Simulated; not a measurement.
# Property card for SrTiO3

SrTiO$_{3}$:
```cif
data_O3SrTi
_chemical_formula_sum 'Sr1 Ti1 O3'
_space_group_name_H-M_alt 'P 1'
_space_group_IT_number 1
_cell_length_a 3.89143
_cell_length_b 3.89143
_cell_length_c 3.89143
_cell_angle_alpha 90.000
_cell_angle_beta 90.000
_cell_angle_gamma 90.000
loop_
_space_group_symop_operation_xyz
  'x, y, z'
loop_
_atom_site_label
_atom_site_type_symbol
_atom_site_fract_x
_atom_site_fract_y
_atom_site_fract_z
_atom_site_occupancy
Sr1 Sr 0.00000 0.00000 0.00000 1
Ti1 Ti 0.50000 0.50000 0.50000 1
O1 O 0.50000 0.00000 0.50000 1
O2 O 0.00000 0.50000 0.50000 1
O3 O 0.50000 0.50000 0.00000 1
```

Space group Pm-3m (No. 221), cubic perovskite; conventional cell a = b = c = 3.8914 Å, α = β = γ = 90.00°.

Method: the unnamed program at the PBEsol level (PAW). The cell and atoms are relaxed at this level. Other levels are named where they apply.

### Cell and energy

```
Item                                                          Result
-----------------------------------------------------  -------------
Volume per atom                                             11.79 Å³
Density                                                   5.17 g/cm³
Formation energy from the elements (no fitted shifts)  -3.21 eV/atom
```

### Electronic structure

```
Item                                                                                                                          Result
-------------------------------------------------------------------------  ---------------------------------------------------------
Band gap                                                                                                          1.86 eV (indirect)
Valence-band maximum                                                                                                            at R
Conduction-band minimum                                                                                                         at Γ
Smallest direct gap on the standard path                                                                                     2.19 eV
Electron effective mass, band 1 of 3 at the edge                            6.0 along [100], 0.83 along [110], 0.64 along [111] (mₑ)
Electron effective mass, band 2 of 3 at the edge                           0.37 along [100], 0.60 along [110], 0.50 along [111] (mₑ)
Electron effective mass, band 3 of 3 at the edge                           0.37 along [100], 0.37 along [110], 0.50 along [111] (mₑ)
Electron effective mass with spin–orbit coupling, band 1 of 2 at the edge   1.0 along [100], 0.71 along [110], 0.59 along [111] (mₑ)
Electron effective mass with spin–orbit coupling, band 2 of 2 at the edge  0.37 along [100], 0.44 along [110], 0.50 along [111] (mₑ)
HSE06 gap on the PBEsol cell                                                                                                 3.36 eV
Gap with spin–orbit coupling                                                                                                 1.84 eV
```

### Mechanics

```
Property                                                                       Value
--------------------------------------------  --------------------------------------
Bulk modulus (Birch–Murnaghan fit)                                           186 GPa
Pressure derivative B′                                                           4.4
Elastic constants (relaxed ions, GPa)                C11 = 351, C12 = 104, C44 = 114
Mechanical stability                          stable (all eigenvalues of C positive)
Hill bulk and shear moduli                                           186 and 118 GPa
Young's modulus                                                              292 GPa
Poisson's ratio                                                                 0.24
Debye temperature from the elastic constants                                   693 K
```

### Dielectric response

```
Property                                                          Value
----------------------------------------  -----------------------------
Electronic dielectric constant ε∞ (DFPT)                           6.31
Born charges (a third of the trace)       Sr +2.56, Ti +7.31, O -3.29 e
```

### Phonons

```
Property                                                                      Value
--------------------------------------------------  -------------------------------
Highest zone-centre frequency (without LO–TO term)                         534 cm⁻¹
Zone-centre stability                               unstable, softest mode 78i cm⁻¹
Dynamical stability on the path                          unstable, down to 86i cm⁻¹
```

Measured values beside these (the calculation is for a static lattice, so differences also hold thermal and zero-point effects unless the basis says static lattice):

| quantity | measured | PBEsol | basis and source |
|---|---|---|---|
| gap (eV) | 3.59 | 1.86 (1.84 with spin–orbit coupling); HSE06 3.36 | indirect; static lattice; as given in Anna Miglio, Véronique Brousseau-Couture, Emile Godbout et al., npj Computational Materials (2020), arXiv:2011.12765 |
| a (Å) | 3.890 | 3.891 | 0 K or low temperature; 0 K; cubic phase extrapolated to 0 K; as given in D. I. Bilc, R. Orlando, R. Shaltaf et al., Physical Review B (2008), arXiv:0805.0753 |
| ε∞ | 5.20 | 6.31 | temperature not stated; as given in Aleksandr Pishtshev, Physica B Condensed Matter (2010), arXiv:1006.0353 |
| C11 (GPa) | 318 | 351 | room temperature; 273 K; as given in Carl M Frostenson, Erik Jedvik Granhed, Vivekanand Shukla et al., Electronic Structure (2021), arXiv:2109.07393 |
| C12 (GPa) | 103 | 104 | room temperature; 273 K; as given in Carl M Frostenson, Erik Jedvik Granhed, Vivekanand Shukla et al., Electronic Structure (2021), arXiv:2109.07393 |
| C44 (GPa) | 124 | 114 | room temperature; 273 K; as given in Carl M Frostenson, Erik Jedvik Granhed, Vivekanand Shukla et al., Electronic Structure (2021), arXiv:2109.07393 |

Symmetry was held in the PBEsol relaxation. No spin polarisation was allowed. The references are the lowest solids computed at this level, not always the standard phases (solids in place of the gases). Scalar-relativistic: spin–orbit coupling is off unless named, which matters more the heavier the elements.

Potentials: the earlier of the program's two PAW sets. The files were generated under PBE; for other functionals the program regenerates the frozen cores, and for LDA and PBEsol the local potential too.
